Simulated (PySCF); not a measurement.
CH₂Cl₂, triplet, at the geometry of the source list (a higher spin typed on purpose: for a closed-shell molecule this is an excited state); PySCF with DF-CAMB3LYP/6-311+G(2d,p).

PySCF was given this input:
```python
from pyscf import gto, scf, dft

mol = gto.Mole()
mol.atom = '''
    Cl   -1.449200    0.862500   -0.041200
    C    -0.002200   -0.155500    0.009000
    Cl    1.473300    0.819800   -0.055700
    H    -0.005700   -0.711500    0.945800
    H    -0.016200   -0.815300   -0.857800
'''
mol.basis = '6-311+g(2d,p)'
mol.charge = 0
mol.spin = 2
mol.verbose = 4
mol.build()

mf = dft.UKS(mol)
mf.xc = 'camb3lyp'
mf = mf.density_fit(auxbasis='def2-universal-jkfit')
mf.kernel()
```

### Question
Write the output that PySCF gives for this input, abridged.

### Answer

```
PySCF version 2.14.0

[INPUT] verbose = 4
[INPUT] num. atoms = 5
[INPUT] num. electrons = 42
[INPUT] charge = 0
[INPUT] spin (= nelec alpha-beta = 2S) = 2
[INPUT] symmetry False subgroup None
[INPUT] Mole.unit = angstrom
[INPUT] Symbol           X                Y                Z      unit          X                Y                Z       unit  Magmom
[INPUT]  1 Cl    -1.449200000000   0.862500000000  -0.041200000000 AA   -2.738591099720   1.629888782437  -0.077856716332 Bohr   0.0
[INPUT]  2 C     -0.002200000000  -0.155500000000   0.009000000000 AA   -0.004157397474  -0.293852412370   0.017007535121 Bohr   0.0
[INPUT]  3 Cl     1.473300000000   0.819800000000  -0.055700000000 AA    2.784133499322   1.549197476918  -0.105257745138 Bohr   0.0
[INPUT]  4 H     -0.005700000000  -0.711500000000   0.945800000000 AA   -0.010771438910  -1.344540137628   1.787302968614 Bohr   0.0
[INPUT]  5 H     -0.016200000000  -0.815300000000  -0.857800000000 AA   -0.030613563218  -1.540693709358  -1.621007069652 Bohr   0.0

nuclear repulsion = 134.732516689966
number of shells = 49
number of NR pGTOs = 170
number of NR cGTOs = 109
basis = 6-311+g(2d,p)
ecp = {}

******** <class 'pyscf.df.df_jk.DFUKS'> ********
method = DFUKS
initial guess = minao
damping factor = 0
level_shift factor = 0
DIIS = <class 'pyscf.scf.diis.CDIIS'>
diis_start_cycle = 1
diis_space = 8
diis_damp = 0
SCF conv_tol = 1e-09
SCF conv_tol_grad = None
SCF max_cycles = 50
direct_scf = False
number electrons alpha = 22  beta = 20
XC library pyscf.dft.libxc version 7.1.2
    S. Lehtola, C. Steigemann, M. J. T. Oliveira, and M. A. L. Marques,  SoftwareX 7, 1–5 (2018)
XC functionals = camb3lyp
    T. Yanai, D. P. Tew, and N. C. Handy,  Chem. Phys. Lett. 393, 51 (2004)
radial grids:
    Treutler-Ahlrichs [JCP 102, 346 (1995); DOI:10.1063/1.469408] (M4) radial grids

becke partition: Becke, JCP 88, 2547 (1988); DOI:10.1063/1.454033
pruning grids: <function nwchem_prune>
grids dens level: 3
symmetrized grids: False
atomic radii adjust function: <function treutler_atomic_radii_adjust>
small_rho_cutoff = 0
Set gradient conv threshold to 3.16228e-05
tot grids = 71496
******** <class 'pyscf.df.df.DF'> ********
auxbasis = def2-universal-jkfit
Create RSH-DF object <pyscf.df.df.DF object> for omega=0.33
******** <class 'pyscf.df.df.DF'> ********
auxbasis = auxmol.basis = def2-universal-jkfit
init E= -959.893605631217

cycle= 1 E= -959.457693097109  delta_E= 0.436  |g|= 0.254  |ddm|=  4.4

cycle= 2 E= -959.447135093467  delta_E= 0.0106  |g|= 0.326  |ddm|=  1.3

cycle= 3 E= -959.499256097921  delta_E= -0.0521  |g|= 0.024  |ddm|= 0.662

cycle= 4 E= -959.500001400765  delta_E= -0.000745  |g|= 0.0128  |ddm|= 0.122

cycle= 5 E= -959.500220798616  delta_E= -0.000219  |g|= 0.00634  |ddm|= 0.0466

cycle= 6 E= -959.500301720247  delta_E= -8.09e-05  |g|= 0.00233  |ddm|= 0.0368

cycle= 7 E= -959.500320028965  delta_E= -1.83e-05  |g|= 0.000854  |ddm|= 0.0384

cycle= 8 E= -959.500322617831  delta_E= -2.59e-06  |g|= 0.000609  |ddm|= 0.0356

cycle= 9 E= -959.500323124722  delta_E= -5.07e-07  |g|= 0.000343  |ddm|= 0.0163

cycle= 10 E= -959.5003234641  delta_E= -3.39e-07  |g|= 0.000154  |ddm|= 0.0209

cycle= 11 E= -959.500323657549  delta_E= -1.93e-07  |g|= 5.99e-05  |ddm|= 0.029

cycle= 12 E= -959.500323677918  delta_E= -2.04e-08  |g|= 4.94e-05  |ddm|= 0.00797

cycle= 13 E= -959.500323687773  delta_E= -9.86e-09  |g|= 3.78e-05  |ddm|= 0.00462

cycle= 14 E= -959.500323694355  delta_E= -6.58e-09  |g|= 4.04e-05  |ddm|= 0.00103

cycle= 15 E= -959.500323685296  delta_E= 9.06e-09  |g|= 3.62e-05  |ddm|= 0.00113

cycle= 16 E= -959.500323662155  delta_E= 2.31e-08  |g|= 1.8e-05  |ddm|= 0.0031

cycle= 17 E= -959.500323656734  delta_E= 5.42e-09  |g|= 5.27e-06  |ddm|= 0.00283

cycle= 18 E= -959.50032365689  delta_E= -1.56e-10  |g|= 5.18e-06  |ddm|= 0.000302

Extra cycle  E= -959.500323656907  delta_E= -1.68e-11  |g|= 7.31e-06  |ddm|= 0.000119
converged SCF energy = -959.500323656907  <S^2> = 2.0068914  2S+1 = 3.0045907
```
